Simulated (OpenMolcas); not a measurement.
# One shape, several levels: NH (imidogen)

We compute a comparison of 6 runs (UHF/3-21G, UHF/aug-cc-pVTZ, UB3LYP/6-31G*, U-revPBE/aug-cc-pVTZ, UBHLYP/aug-cc-pVTZ, ROCCSD(T)/aug-cc-pVTZ) of NH (imidogen). 

The results are computed with OpenMolcas 26.06.

**Experimental background.**

Q: What is the bond length?
A: The isotope-independent Born–Oppenheimer equilibrium distance is 103.606721 ± 0.000013 pm, derived from a Dunham analysis of rotational and ro-vibrational data for NH, ¹⁵NH, ND and ¹⁵ND [1].

Q: What are the rotational constants of ¹⁵ND?
A: Millimetre and submillimetre-wave spectroscopy of a discharge in ¹⁵N₂, D₂ and argon, in a cell cooled by liquid nitrogen, gives B₀ = 261083.4809 ± 0.0096 MHz and B₁ = 253597.797 ± 0.024 MHz, with 1σ statistical errors [1]. Zero-point motion places B₀ about 1.4 % below the equilibrium constant, as half the step from B₀ to B₁ shows.

Q: How large is the spin-spin splitting?
A: For ¹⁵ND in v = 0, the same spectra give the electron spin-spin parameter λ₀ = 27544.852 ± 0.022 MHz [1]; the zero-field splitting D is 2λ.

Q: What are the hyperfine constants?
A: In v = 0 of ¹⁵ND, the Fermi contact constants b_F are −26.519 ± 0.020 MHz for ¹⁵N and −10.062 ± 0.021 MHz for D, and the dipolar constants c are 95.154 ± 0.056 MHz and 14.236 ± 0.078 MHz [1]. The deuterium quadrupole coupling eQq is 0.271 ± 0.093 MHz [1], so its 1σ error is about a third of the value.

Q: Where does NH emit?
A: A peak at 336.0 nm in the optical emission of an Ar/H₂/N₂ hollow cathode discharge is attributed, with reference to earlier work, to the A ³Π–X ³Σ⁻ band [2]. It is the position of an emission band, not a vertical excitation energy.

Sources

[1] "The rotational spectrum of $^{15}$ND. Isotopic-independent Dunham-type analysis of the imidogen radical" (2018, arXiv:1811.02370)
[2] "Generation of Ammonia in a Pulsed Hollow Cathode Discharge Operated in an Ar/H2/N2 Gas Mixture Detected by Fourier Transform Infrared" (2024, doi:10.1021/acssuschemeng.4c08054)

This is context; the session makes no direct comparison.

**1. Starting point**

NH has 2 atoms, charge 0, and is taken as a triplet. SMILES: `[NH]`. Geometry: the measured bond length.

Bond lengths: N1–H2 1.036 Å.

**2. Energy and forces at UHF/3-21G (run 1)**

Contents of mol.xyz:

```xyz
2

N      0.000000     0.000000     0.000000
H      0.000000     0.000000     1.036210
```

Contents of mol.inp:

```
* HN Hartree-Fock
&GATEWAY
BASLIB=$CurrDir
COORD=mol.xyz
BASIS=3-21G
GROUP=NoSym
&SEWARD
&SCF
UHF
SPIN=3
THRESHOLDS=1e-10 1e-07 1e-07 1e-05
PRORBITALS=0
&ALASKA
```

The basis set 3-21G is read from a file made from the Basis Set Exchange's data (not shown).

Launch:

```
$ export MOLCAS_MEM=1860
$ pymolcas mol.inp > mol.log
```

Standard output:

```text
--- Start Module: gateway ---
[...]
--- Stop Module: gateway /rc=_RC_ALL_IS_WELL_ ---
[...]
      Basis functions           11
[...]
--- Start Module: scf ---
[...]
       Convergence after  15 Iterations
[...]
::    Total SCF energy                                -54.6591792403
[...]
      Total spin, S                                     1.0039135893
[...]
      Total electronic charge=    8.000000
      Total            charge=   -0.000000
[...]
      Dipole Moment (debye):
      Origin of the operator (angstrom)=    0.0000    0.0000    0.0696
                   X= -3.7326E-16               Y= -6.2983E-18               Z=  1.7878E+00           Total=  1.7878E+00
      Quadrupole Moment (debye*angstrom):
[...]
--- Stop Module: scf /rc=_RC_ALL_IS_WELL_ ---
--- Start Module: alaska ---
[...]
 *              Molecular gradients               *
 **************************************************
  Irreducible representation: a
 ------------------------------------------------------------------------------------------
                              X                       Y                       Z
 ------------------------------------------------------------------------------------------
  N1               -4.51973922300909E-17   -5.65533053570944E-17    6.99657097610173E-03
  H2                4.51973922300909E-17    5.65533053570944E-17   -6.99657097610262E-03
 ------------------------------------------------------------------------------------------
--- Stop Module: alaska /rc=_RC_ALL_IS_WELL_ ---
[...]
```

It took 1.9 s on 1 thread of Arm Neoverse V1, shared host; peak memory 0.37 GiB.

**3. Energy and forces at UHF/aug-cc-pVTZ (run 2)**

Contents of calc.input:

```
&gateway
 baslib=$CurrDir
 basisset
 N.aug-cc-pVTZ....
 N1 0.000000 0.000000 0.000000 angstrom
 End of Basis
 basisset
 H.aug-cc-pVTZ....
 H2 0.000000 0.000000 1.036210 angstrom
 End of Basis

&seward

&scf
 uhf
 spin=3
 thresholds=1e-10 1e-07 1e-07 1e-05
 prorbitals=1 1

&alaska
```

The basis set aug-cc-pVTZ is read from a file made from the Basis Set Exchange's data (not shown).

Launch:

```
$ export MOLCAS_MEM=1860
$ pymolcas calc.input > calc.log
```

Standard output:

```text
--- Start Module: gateway ---
[...]
--- Stop Module: gateway /rc=_RC_ALL_IS_WELL_ ---
[...]
      Basis functions           69
[...]
--- Start Module: scf ---
[...]
       Convergence after  16 Iterations
[...]
::    Total SCF energy                                -54.9825561435
[...]
      Total spin, S                                     1.0055101194
[...]
      Total electronic charge=    8.000000
      Total            charge=   -0.000000
[...]
      Dipole Moment (debye):
      Origin of the operator (angstrom)=    0.0000    0.0000    0.0696
                   X= -8.0512E-15               Y= -5.5697E-15               Z=  1.6356E+00           Total=  1.6356E+00
      Quadrupole Moment (debye*angstrom):
[...]
--- Stop Module: scf /rc=_RC_ALL_IS_WELL_ ---
[...]
--- Start Module: alaska ---
[...]
 *              Molecular gradients               *
 **************************************************
  Irreducible representation: a
 ------------------------------------------------------------------------------------------
                              X                       Y                       Z
 ------------------------------------------------------------------------------------------
  N1                1.92280995079153E-13    2.03115177461285E-13   -1.23214069745854E-02
  H2               -1.92280995079153E-13   -2.03115177461285E-13    1.23214069745854E-02
 ------------------------------------------------------------------------------------------
--- Stop Module: alaska /rc=_RC_ALL_IS_WELL_ ---
[...]
```

Wall time 3.3 s (1 thread of Arm Neoverse V1, shared host); peak memory 0.41 GiB.

Runs 3 to 5 aren't shown in full; the table further down has their settings and results.

**4. A single-point energy at ROCCSD(T)/aug-cc-pVTZ (run 6)**

Contents of test.inp:

```
>>> EXPORT MOLCAS_PRINT=2

&GATEWAY
 BasLib=$CurrDir
 Coord
 2
 angstrom
 N        0.000000       0.000000       0.000000
 H        0.000000       0.000000       1.036210
 Basis=aug-cc-pVTZ
 Group=NoSym

&SEWARD

&SCF
 UHF
 Spin=3
 Thresholds=1e-10 1e-07 1e-07 1e-05
 PrOrbitals=1

&RASSCF
 FileOrb=$Project.UnaOrb
 Spin=3
 Nactel=2 0 0
 Inactive=3
 Ras2=2
 OutOrbitals=Canonical
 OrbListing=Nothing

&MOTRA
 JobIph
 Frozen=1

&CCSDT
 CCT
 Triples=3
 Iterations=80
 Accuracy=1e-08
 Extrapolation=5 4
```

The basis set aug-cc-pVTZ is read from a file made from the Basis Set Exchange's data (not shown).

Launch:

```
$ export MOLCAS_MEM=1860
$ pymolcas test.inp > test.log
```

Standard output:

```text
--- Start Module: gateway ---
[...]
--- Stop Module: gateway /rc=_RC_ALL_IS_WELL_ ---
[...]
      Basis functions           69
[...]
       Convergence after  16 Iterations
[...]
::    Total SCF energy                                -54.9825561435
[...]
      Total spin, S                                     1.0055101194
[...]
      Number of active orbitals                  2
[...]
      Spin quantum number                      1.0
[...]
      Active orbitals                            2
[...]
      Number of CSFs                             1
[...]
      Number of root(s) required                 1
[...]
      Convergence after  7 iterations
[...]
      printout of CI-coefficients larger than  0.05 for root  1
      energy=     -54.974732
      conf/sym  11     Coeff  Weight
             1  uu   1.00000 1.00000
      Natural orbitals and occupation numbers for root  1
      sym 1:   1.000000   1.000000
      ************************************************************************************************************************
      *                                                    Final results                                                     *
[...]
::    RASSCF root number  1 Total energy:    -54.97473246
[...]
      Total electronic charge=    8.000000
      Total            charge=   -0.000000
[...]
      Dipole Moment (debye):
      Origin of the operator (angstrom)=    0.0000    0.0000    0.0696
                   X= -7.9846E-13               Y= -4.0271E-14               Z=  1.6141E+00           Total=  1.6141E+00
      Quadrupole Moment (debye*angstrom):
[...]
--- Start Module: motra ---
[...]
      *** WARNING: Default frozen orbitals is overwritten by user input.
      *** Default values:   1
[...]
--- Stop Module: motra /rc=_RC_ALL_IS_WELL_ ---
--- Start Module: ccsdt ---
[...]
      Convergence after                    16  Iterations
      Total energy (diff) :     -55.14067591       0.00000000
[...]
 METHOD                       : CCSD+T(CCSD)+<T3(1)WT1>+<T3(1)UT2> = CCSD(T)
[...]
       CCSD     =       -55.1406759140790
[...]
--- Stop Module: ccsdt /rc=_RC_ALL_IS_WELL_ ---
[...]
```

It took 7.2 s on 1 thread of Arm Neoverse V1, shared host; peak memory 0.41 GiB.

**5. Overview of the runs**

| run | level | integration grid | task | energy (Eh) | dipole moment (D) | HOMO energy (eV) | LUMO energy (eV) | wall time |
| --- | --- | --- | --- | --- | --- | --- | --- | --- |
| 1 | UHF/3-21G | – | gradient | -54.659179 | 1.79 | -12.94 | 5.13 | 1.9 s |
| 2 | UHF/aug-cc-pVTZ | – | gradient | -54.982556 | 1.64 | -13.83 | 0.80 | 3.3 s |
| 3 | UB3LYP/6-31G* (spherical functions) | UltraFine | gradient | -55.217390 | 1.60 | -8.96 | -2.57 | 4.8 s |
| 4 | U-revPBE/aug-cc-pVTZ | UltraFine | gradient | -55.228696 | 1.47 | -7.89 | -4.18 | 13 s |
| 5 | UBHLYP/aug-cc-pVTZ | UltraFine | gradient | -55.221199 | 1.57 | -11.45 | -1.33 | 14 s |
| 6 | ROCCSD(T)/aug-cc-pVTZ | – | energy | -55.144993 | – | – | – | 7.2 s |

**6. Results**

| quantity | value |
| --- | --- |
| run 6: total energy | -55.14499 Eh |
| run 6: (T) correction | -4.32 mEh |

What this shows: Over runs 1, 2, 3, 4, 5 the dipole moment (its size) runs from 1.47 D (U-revPBE/aug-cc-pVTZ) to 1.79 D (UHF/3-21G). The two ends differ in method and basis. Totals of different functionals can't be ranked against each other. All runs together took 45 s, the longest 14 s.
